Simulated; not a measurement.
# C₂H (doublet): correlated methods under varied settings at angle C2–C1–H3 = 107.6°

What do other methods and options give for C₂H (doublet) at this geometry, and how long do they take?

The runs use an electronic-structure code, Gaussian basis; the settings change from run to run.

16 further runs of the same task are left out: 12 that didn't finish, 4 set aside as unsound or not needed.

## (1) The geometry

The geometry derives from a PBE0/def2-TZVP stationary point (not a proven minimum). One angle is set to the value named; bond lengths are kept.

3 atoms, charge 0, spin multiplicity 2.

Atoms are counted from 1 here; the program's logs count them from 0.

Bond lengths: C1–C2 1.200 Å, C1–H3 1.066 Å. Angles: C2–C1–H3 107.6°.

## (2) MP2 on UHF/6-31G

in.yaml reads:

```yaml
crystal:
  periodic: [false, false, false]
  atoms:
    - {symbol: C, position_ang: [-0.365508, 0.000000, 0.430120]}
    - {symbol: C, position_ang: [0.343346, 0.000000, -0.538407]}
    - {symbol: H, position_ang: [0.264087, 0.000000, 1.290353]}
basis:
  gaussian: {orbitals: 6-31G}
magnetization: {spin_polarized: true, initial_magnetization: 1}
correlation: {method: mp2, electrons: outside_noble_gas}
output: {forces: true}
```

Started as:

```bash
$ dft run in.yaml --threads 1 --pin off --events-out ev --progress --plain --max-ram 2393MiB
```

The log of the run:

```text
Functional definition: HF
  name "HF"
  cite "Fock, Z. Phys. 61, 126 (1930) doi:10.1007/BF01340294"
  parent pbe
  exchange = exact_x
  correlation = 0
286 factors; integrals over basis functions are off by at most 2.7e-4 eV
mean field evaluation 1: about -2068.6094 eV, gradient 1.0e1 eV
mean field evaluation 2: about -2068.6188 eV, gradient 1.0e1 eV
mean field evaluation 4: about -2069.5116 eV, gradient 3.0e0 eV
mean field evaluation 8: about -2069.7789 eV, gradient 8.4e-1 eV
mean field evaluation 16: about -2069.9759 eV, gradient 2.6e-4 eV
mean field evaluation 32: about -2064.0764 eV, gradient 1.1e1 eV
mean field evaluation 64: about -2060.1037 eV, gradient 1.7e1 eV
mean field evaluation 96: about -2069.1761 eV, gradient 6.3e0 eV
mean field evaluation 128: about -2069.9759 eV, gradient 8.0e-3 eV
mean field -2070.16814612 eV, -76.0772761594 hartree, gradient 1.5e-6 eV, S^2 1.484563; 8 other end points of the search recorded, 0 dependent functions left out
2 core orbitals not correlated: weight in the atoms' cores, before any rotation towards them, 1.000 or more for the frozen orbitals, at most 0.000 for the correlated occupied ones
reference -2070.16814612 eV, -76.0772761594 hartree; 5, 4 occupied and 13, 14 virtual orbitals, 286 factors
second order -3.22198466 eV of doubles, -0.00000000 eV of singles
the calculation of the forces begins
Total energy: -2073.39013078 eV, -76.1956819118 hartree
Atom 0 at    -0.365508     0.000000     0.430120 Å, force    -0.060523    -0.000000     2.715303 eV/Å
Atom 1 at     0.343346     0.000000    -0.538407 Å, force     1.187727     0.000000    -5.178769 eV/Å
Atom 2 at     0.264087     0.000000     1.290353 Å, force    -1.127204     0.000000     2.463466 eV/Å
Dipole moment:     0.288660    -0.000000     0.035128 e Å
```

Run time: 0.69 s. Hardware: 1 thread of Intel Xeon Platinum 8259CL at 2.50GHz, shared host.

From the report: ⟨S²⟩ of the determinant 1.485 (pure doublet: 0.75). The determinant is far from a pure spin state, so its energy mixes those of several spin states (harmless only where they are near-degenerate, as at dissociation).

## (3) NEVPT2(1,2)/6-31G

in.yaml reads:

```yaml
crystal:
  periodic: [false, false, false]
  atoms:
    - {symbol: C, position_ang: [-0.365508, 0.000000, 0.430120]}
    - {symbol: C, position_ang: [0.343346, 0.000000, -0.538407]}
    - {symbol: H, position_ang: [0.264087, 0.000000, 1.290353]}
basis:
  gaussian: {orbitals: 6-31G}
magnetization: {spin_polarized: false, initial_magnetization: 1}
correlation: {method: sc_nevpt2, electrons: outside_noble_gas, active_space: {window: {electrons: 1, orbitals: 2}, states: [{multiplicity: 2, weights: [0.5, 0.5]}], root: 1}}
```

The command is unchanged.

The log of the run, cut to the lines that bear on the results:

```text
Functional definition: HF
  name "HF"
  cite "Fock, Z. Phys. 61, 126 (1930) doi:10.1007/BF01340294"
  parent pbe
[...]
461 factors; integrals over basis functions are off by at most 5.5e-8 eV
[...]
mean field -2069.51065604 eV, -76.0531138447 hartree, gradient 2.2e-6 eV, S^2 0.750000; 8 other end points of the search recorded, 0 dependent functions left out
reference -2069.51065604 eV, -76.0531138447 hartree; 7, 6 occupied and 13, 14 virtual orbitals, 461 factors
state -2069.29916026 eV, -76.0453415182 hartree
state -2063.04161049 eV, -75.8153808057 hartree
state -2069.29916026 eV, -76.0453415182 hartree; corrected -2074.42729394 eV, -76.2337969549 hartree
state -2063.04161049 eV, -75.8153808057 hartree; corrected -2068.66028668 eV, -76.0218633473 hartree
Total energy: -2068.66028668 eV, -76.0218633473 hartree
```

Run time: 0.75 s. Hardware: 1 thread of Intel Xeon Platinum 8259CL at 2.50GHz, shared host.

From the report: 2 determinants; active occupations (of the averaged states) 0.50, 0.50.

## (4) HF/def2-SVP

in.yaml reads:

```yaml
crystal:
  periodic: [false, false, false]
  atoms:
    - {symbol: C, position_ang: [-0.365508, 0.000000, 0.430120]}
    - {symbol: C, position_ang: [0.343346, 0.000000, -0.538407]}
    - {symbol: H, position_ang: [0.264087, 0.000000, 1.290353]}
basis:
  gaussian: {orbitals: def2-SVP, fitting: {mean_field: def2-universal-jkfit}}
magnetization: {spin_polarized: false, initial_magnetization: 1}
hamiltonian: {xc: hf}
output: {forces: true, orbitals: {seedname: orbitals}}
```

The command is unchanged.

The log of the run, cut to the lines that bear on the results:

```text
Functional definition: HF
  name "HF"
  cite "Fock, Z. Phys. 61, 126 (1930) doi:10.1007/BF01340294"
  parent pbe
[...]
168 factors; integrals over basis functions are off by at most 2.3e-1 eV
[...]
mean field -2068.82220099 eV, -76.0278135884 hartree, gradient 4.3e-6 eV, S^2 0.750000; 5 other end points of the search recorded, 0 dependent functions left out
[...]
reference -2068.82220099 eV, -76.0278135884 hartree; 7, 6 occupied and 26, 27 virtual orbitals, 168 factors
Total energy: -2068.82220099 eV, -76.0278135884 hartree
Atom 0 at    -0.365508     0.000000     0.430120 Å, force    -3.970477    -0.000000     5.919815 eV/Å
Atom 1 at     0.343346     0.000000    -0.538407 Å, force     4.225447     0.000000    -7.377153 eV/Å
Atom 2 at     0.264087     0.000000     1.290353 Å, force    -0.254969     0.000000     1.457338 eV/Å
Dipole moment:    -0.181528     0.000000     0.394034 e Å
```

It took 0.33 s on 1 thread of Intel Xeon Platinum 8259CL at 2.50GHz, shared host.

## (5) CISD/STO-3G

in.yaml reads:

```yaml
crystal:
  periodic: [false, false, false]
  atoms:
    - {symbol: C, position_ang: [-0.365508, 0.000000, 0.430120]}
    - {symbol: C, position_ang: [0.343346, 0.000000, -0.538407]}
    - {symbol: H, position_ang: [0.264087, 0.000000, 1.290353]}
basis:
  gaussian: {orbitals: STO-3G}
magnetization: {spin_polarized: false, initial_magnetization: 1}
correlation: {active_space: {ras: {orbitals: [4, 1, 4], electrons: 9, max_holes: 2, max_particles: 2}, fixed_orbitals: true}}
output: {forces: true}
```

Launched as before.

The log of the run, cut to the lines that bear on the results:

```text
Functional definition: HF
  name "HF"
  cite "Fock, Z. Phys. 61, 126 (1930) doi:10.1007/BF01340294"
  parent pbe
[...]
146 factors; integrals over basis functions are off by at most 5.1e-5 eV
[...]
mean field -2043.86808211 eV, -75.1107666339 hartree, gradient 2.1e-6 eV, S^2 0.750000; 8 other end points of the search recorded, 0 dependent functions left out
reference -2043.86808211 eV, -75.1107666339 hartree; 7, 6 occupied and 4, 5 virtual orbitals, 146 factors
state -2048.07069464 eV, -75.2652097960 hartree
[...]
Total energy: -2048.07069464 eV, -75.2652097960 hartree
Atom 0 at    -0.365508     0.000000     0.430120 Å, force    -2.226352     0.000000     4.647616 eV/Å
Atom 1 at     0.343346     0.000000    -0.538407 Å, force     2.978858    -0.000000    -7.649963 eV/Å
Atom 2 at     0.264087     0.000000     1.290353 Å, force    -0.752506     0.000000     3.002348 eV/Å
Dipole moment:     0.123678     0.000000     0.012983 e Å
```

Run time: 0.24 s. Hardware: 1 thread of Intel Xeon Platinum 8259CL at 2.50GHz, shared host.

From the report: 401 determinants.

## (6) CCSD(T) on UHF/6-31G*

in.yaml reads:

```yaml
crystal:
  periodic: [false, false, false]
  atoms:
    - {symbol: C, position_ang: [-0.365508, 0.000000, 0.430120]}
    - {symbol: C, position_ang: [0.343346, 0.000000, -0.538407]}
    - {symbol: H, position_ang: [0.264087, 0.000000, 1.290353]}
basis:
  gaussian: {orbitals: "6-31G*"}
magnetization: {spin_polarized: true, initial_magnetization: 1}
correlation: {method: ccsd_t, electrons: all}
scf: {omitted_lower_state_checks: [cluster_reference]}
```

Same command.

The log of the run, cut to the lines that bear on the results:

```text
Functional definition: HF
  name "HF"
  cite "Fock, Z. Phys. 61, 126 (1930) doi:10.1007/BF01340294"
  parent pbe
[...]
320 factors; integrals over basis functions are off by at most 6.3e-4 eV
[...]
mean field -2070.96398942 eV, -76.1065228614 hartree, gradient 1.2e-6 eV, S^2 1.023002; 8 other end points of the search recorded, 0 dependent functions left out
reference -2070.96398942 eV, -76.1065228614 hartree; 7, 6 occupied and 25, 26 virtual orbitals, 320 factors
second order -5.50762003 eV of doubles, -0.00000000 eV of singles
cycle   1  -5.91354324 eV  change   -4.1e-1 eV  update   9.4e-2
[...]
cycle  16  -6.70831413 eV  change   -1.0e-5 eV  update   5.8e-6
perturbative correction -0.33664501 eV, -0.0123714760 hartree
Total energy: -2078.00894856 eV, -76.3654203346 hartree
Checks for a lower state left out: cluster_reference
```

It took 1.4 s on 1 thread of Intel Xeon Platinum 8259CL at 2.50GHz, shared host.

From the report: ⟨S²⟩ of the determinant 1.023 (pure doublet: 0.75); correlation -7.0450 eV; T1 0.089; largest double amplitude 0.12.

## (7) CCSD(T) on ROHF/STO-3G

in.yaml reads:

```yaml
crystal:
  periodic: [false, false, false]
  atoms:
    - {symbol: C, position_ang: [-0.365508, 0.000000, 0.430120]}
    - {symbol: C, position_ang: [0.343346, 0.000000, -0.538407]}
    - {symbol: H, position_ang: [0.264087, 0.000000, 1.290353]}
basis:
  gaussian: {orbitals: STO-3G}
magnetization: {spin_polarized: false, initial_magnetization: 1}
hamiltonian: {pseudopotentials: {relativity: none}}
correlation: {method: ccsd_t, electrons: outside_noble_gas}
```

Same command.

The log of the run, cut to the lines that bear on the results:

```text
Functional definition: HF
  name "HF"
  cite "Fock, Z. Phys. 61, 126 (1930) doi:10.1007/BF01340294"
  parent pbe
[...]
146 factors; integrals over basis functions are off by at most 5.1e-5 eV
[...]
mean field -2043.86808211 eV, -75.1107666339 hartree, gradient 2.1e-6 eV, S^2 0.750000; 10 other end points of the search recorded, 0 dependent functions left out
[...]
determinant -2043.86808211 eV, -75.1107666339 hartree, with singles and doubles -2048.42543333 eV, -75.2782462021 hartree
determinant -2043.68483988 eV, -75.1040326062 hartree, with singles and doubles -2048.23347607 eV, -75.2711919030 hartree
determinant -2043.58009914 eV, -75.1001834551 hartree, with singles and doubles -2048.39379103 eV, -75.2770833691 hartree
determinant -2042.85959657 eV, -75.0737054738 hartree, with singles and doubles -2045.97314549 eV, -75.1881262863 hartree
determinant -2041.63078419 eV, -75.0285474520 hartree, with singles and doubles -2045.91375035 eV, -75.1859435554 hartree
determinant -2043.86808211 eV, -75.1107666339 hartree, with singles and doubles -2048.42935107 eV, -75.2783901764 hartree
determinant -2043.68483988 eV, -75.1040326062 hartree, with singles and doubles -2048.37191042 eV, -75.2762792718 hartree
determinant -2043.58009914 eV, -75.1001834551 hartree, with singles and doubles -2048.38689704 eV, -75.2768300197 hartree
2 core orbitals not correlated: weight in the atoms' cores, before any rotation towards them, 1.000 or more for the frozen orbitals, at most 0.000 for the correlated occupied ones
reference -2043.86808211 eV, -75.1107666339 hartree; 5, 4 occupied and 4, 5 virtual orbitals, 146 factors
second order -3.92481032 eV of doubles, -0.03984355 eV of singles
cycle   1  -4.56127361 eV  change   -4.7e-6 eV  update   2.8e-6
cycle   2  -4.56128045 eV  change   -6.8e-6 eV  update   1.9e-6
perturbative correction -0.09320158 eV, -0.0034250949 hartree
Total energy: -2048.52256414 eV, -75.2818156937 hartree
```

It took 0.75 s on 1 thread of Intel Xeon Platinum 8259CL at 2.50GHz, shared host.

From the report: correlation -4.6545 eV; T1 0.038; largest double amplitude 0.15.

## (8) CCSDT(Q)/B/6-31G

in.yaml reads:

```yaml
crystal:
  periodic: [false, false, false]
  atoms:
    - {symbol: C, position_ang: [-0.365508, 0.000000, 0.430120]}
    - {symbol: C, position_ang: [0.343346, 0.000000, -0.538407]}
    - {symbol: H, position_ang: [0.264087, 0.000000, 1.290353]}
basis:
  gaussian: {orbitals: 6-31G}
magnetization: {spin_polarized: false, initial_magnetization: 1}
hamiltonian: {xc: {name: PBE}}
correlation: {method: ccsdt_q_b, electrons: all}
scf: {omitted_lower_state_checks: [cluster_reference]}
```

Same command.

The log of the run, cut to the lines that bear on the results:

```text
Functional definition: PBE
  name "PBE"
  cite "Perdew, Burke & Ernzerhof, Phys. Rev. Lett. 77, 3865 (1996) doi:10.1103/PhysRevLett.77.3865"
  parent pbe
[...]
461 factors; integrals over basis functions are off by at most 5.5e-8 eV
[...]
mean field -2080.31271418 eV, -76.4500821596 hartree, gradient 1.3e-6 eV, S^2 0.750000; 7 other end points of the search recorded, 0 dependent functions left out
reference -2069.12986182 eV, -76.0391199154 hartree; 7, 6 occupied and 13, 14 virtual orbitals, 461 factors
second order -5.39689307 eV of doubles, -0.33115908 eV of singles
cycle   1  -5.23576882 eV  change    4.8e-1 eV  update   1.1e-1
[...]
cycle  20  -5.99155739 eV  change    2.6e-7 eV  update   5.3e-7
perturbative correction -0.04642031 eV, -0.0017059148 hartree
Total energy: -2075.16783952 eV, -76.2610115031 hartree
Checks for a lower state left out: cluster_reference
```

Run time: 9 s. Hardware: 1 thread of Intel Xeon Platinum 8259CL at 2.50GHz, shared host.

From the report: correlation -6.0380 eV; T1 0.028; largest double amplitude 0.13. The orbitals are Kohn-Sham ones, so correlation energy and T1 don't compare with those on Hartree-Fock orbitals.

## (9) MRCISD+Q(1,7)/6-31G*

in.yaml reads:

```yaml
crystal:
  periodic: [false, false, false]
  atoms:
    - {symbol: C, position_ang: [-0.365508, 0.000000, 0.430120]}
    - {symbol: C, position_ang: [0.343346, 0.000000, -0.538407]}
    - {symbol: H, position_ang: [0.264087, 0.000000, 1.290353]}
basis:
  gaussian: {orbitals: "6-31G*"}
magnetization: {spin_polarized: false, initial_magnetization: 1}
correlation: {method: fic_mrcisd_q, electrons: outside_noble_gas, active_space: {window: {electrons: 1, orbitals: 7}}}
```

The command is unchanged.

The log of the run, cut to the lines that bear on the results:

```text
Functional definition: HF
  name "HF"
  cite "Fock, Z. Phys. 61, 126 (1930) doi:10.1007/BF01340294"
  parent pbe
[...]
320 factors; integrals over basis functions are off by at most 6.3e-4 eV
[...]
mean field -2070.47610885 eV, -76.0885935812 hartree, gradient 1.2e-6 eV, S^2 0.750000; 8 other end points of the search recorded, 0 dependent functions left out
reference -2070.47610885 eV, -76.0885935812 hartree; 7, 6 occupied and 25, 26 virtual orbitals, 320 factors
state -2070.47610885 eV, -76.0885935812 hartree
contracted CI cycle   1: correlation 0.00000000 eV, 0.0000000000 hartree, residual 2.20e1 eV
contracted CI cycle   2: correlation -5.59498120 eV, -0.2056117669 hartree, residual 3.87e0 eV
contracted CI cycle   3: correlation -5.88795890 eV, -0.2163784986 hartree, residual 1.50e0 eV
contracted CI cycle   4: correlation -5.94267974 eV, -0.2183894523 hartree, residual 6.90e-1 eV
contracted CI cycle   5: correlation -5.95778682 eV, -0.2189446272 hartree, residual 4.44e-1 eV
[...]
contracted CI cycle   8: correlation -6.45785300 eV, -0.2373217204 hartree, residual 3.01e-2 eV
contracted CI cycle   9: correlation -6.45787268 eV, -0.2373224436 hartree, residual 1.25e-2 eV
contracted CI cycle  10: correlation -6.45787583 eV, -0.2373225595 hartree, residual 4.73e-3 eV
contracted CI cycle  11: correlation -6.45787627 eV, -0.2373225757 hartree, residual 1.75e-3 eV
contracted CI cycle  12: correlation -6.45787633 eV, -0.2373225780 hartree, residual 6.82e-4 eV
contracted CI cycle  13: correlation -6.45787634 eV, -0.2373225783 hartree, residual 2.61e-4 eV
state -2070.44942414 eV, -76.0876129363 hartree; corrected -2077.69186633 eV, -76.3537677776 hartree
state -2070.44942414 eV, -76.0876129363 hartree; corrected -2077.69186633 eV, -76.3537677776 hartree
WARN: 6 active orbitals are nearly empty or full. The corrections depend on them more than the energy does, and are more stable in an active space without them
WARN: the results are in doubt because another end's mean lies 0.027 eV lower, and its corrected mean 0.495 eV higher
Total energy: -2077.69186633 eV, -76.3537677776 hartree
In doubt: another end's mean lies 0.027 eV lower, and its corrected mean 0.495 eV higher
```

Wall time 4.5 s (1 thread of Intel Xeon Platinum 8259CL at 2.50GHz, shared host).

From the report: 5 determinants; active occupations 1.00, 0.00, 0.00, 0.00, 0.00, 0.00, 0.00. The program marks this result as in doubt; its last lines say why.

## (10) CASSCF(5,3)/6-31G

in.yaml reads:

```yaml
crystal:
  periodic: [false, false, false]
  atoms:
    - {symbol: C, position_ang: [-0.365508, 0.000000, 0.430120]}
    - {symbol: C, position_ang: [0.343346, 0.000000, -0.538407]}
    - {symbol: H, position_ang: [0.264087, 0.000000, 1.290353]}
basis:
  gaussian: {orbitals: 6-31G}
magnetization: {spin_polarized: false, initial_magnetization: 1}
correlation: {active_space: {window: {electrons: 5, orbitals: 3}}}
output: {forces: true}
```

The command is unchanged.

The log of the run, cut to the lines that bear on the results:

```text
Functional definition: HF
  name "HF"
  cite "Fock, Z. Phys. 61, 126 (1930) doi:10.1007/BF01340294"
  parent pbe
[...]
286 factors; integrals over basis functions are off by at most 2.7e-4 eV
[...]
mean field -2069.51049563 eV, -76.0531079499 hartree, gradient 2.0e-6 eV, S^2 0.750000; 8 other end points of the search recorded, 0 dependent functions left out
reference -2069.51049563 eV, -76.0531079499 hartree; 7, 6 occupied and 13, 14 virtual orbitals, 286 factors
state -2069.51049563 eV, -76.0531079499 hartree
[...]
Total energy: -2069.51049563 eV, -76.0531079499 hartree
Atom 0 at    -0.365508     0.000000     0.430120 Å, force    -4.044174     0.000000     7.086432 eV/Å
Atom 1 at     0.343346     0.000000    -0.538407 Å, force     4.710105    -0.000000    -8.492884 eV/Å
Atom 2 at     0.264087     0.000000     1.290353 Å, force    -0.665931    -0.000000     1.406452 eV/Å
Dipole moment:    -0.146986     0.000000     0.374780 e Å
```

It took 0.72 s on 1 thread of Intel Xeon Platinum 8259CL at 2.50GHz, shared host.

From the report: 3 determinants; active occupations 2.00, 2.00, 1.00. With so small a space the active step adds no correlation: the energy is the mean field's.

## (11) The runs in one table

Where basis and cores are those of an earlier FCI/6-31G run (-2075.1057 eV), and the state is the same kind, the miss against it is given. † marks a result that the program doubts.

```
                                           level         correlated  functions  energy (eV)  from FCI (meV)    time
                                MP2 on UHF/6-31G  outside noble gas         20   -2073.3901          1715.6  0.69 s
NEVPT2(1,2)/6-31G (excited root 1 of an average)  outside noble gas         20   -2068.6603                  0.75 s
                                     HF/def2-SVP                            33   -2068.8222                  0.33 s
                                     CISD/STO-3G            valence         11   -2048.0707                  0.24 s
                           CCSD(T) on UHF/6-31G*                all         32   -2078.0089                   1.4 s
                          CCSD(T) on ROHF/STO-3G  outside noble gas         11   -2048.5226                  0.75 s
              CCSDT(Q)/B/6-31G (on PBE orbitals)                all         20   -2075.1678                     9 s
                          MRCISD+Q(1,7)/6-31G* †  outside noble gas         32   -2077.6919                   4.5 s
                               CASSCF(5,3)/6-31G                            20   -2069.5105          5595.2  0.72 s
```

## (12) Results

```
quantity                                    value
    runs                                        9
quickest                      CISD/STO-3G, 0.24 s
 slowest  CCSDT(Q)/B/6-31G (on PBE orbitals), 9 s
```

In words: Total energies in different bases, with other cores or another treatment of relativity can't be set against each other. CCSDT(Q)/B/6-31G (on PBE orbitals) took 38 times as long as CISD/STO-3G; the jobs differ in more than the method. Hartree-Fock, CASSCF and CASCI lack dynamic correlation by design.
